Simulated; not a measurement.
Q: SnO2 (rutile, P4_2/mnm) is relaxed with PBEsol (plane waves, PAW). What lattice parameters of the conventional cell result?

A: a = 4.769 Å, c = 3.212 Å.

Q: Give the free coordinates with the occupied sites.

A: In one choice of origin and axes:

```tsv
atom	site	symmetry	x	y	z
Sn	2a	m.mm	0.0000	0.0000	0.0000
O	4f	m.2m	0.3063	0.3063	0.0000
```

Q: Is it a metal or does it have a gap at this level?

A: A gap of 0.92 eV, direct.

Measured, for comparison: a (Å) 4.737 [room temperature; as given in Zenji Hiroi, Progress in Solid State Chemistry (2015), arXiv:1503.02262] against 4.769; c (Å) 3.186 [room temperature; as given in Zenji Hiroi, Progress in Solid State Chemistry (2015), arXiv:1503.02262] against 3.212. The calculation is for a static lattice.

The PBEsol relaxation kept the symmetry of its start. Spin–orbit coupling is left out wherever it is not named.

Potentials: the later of the program's two PAW sets.
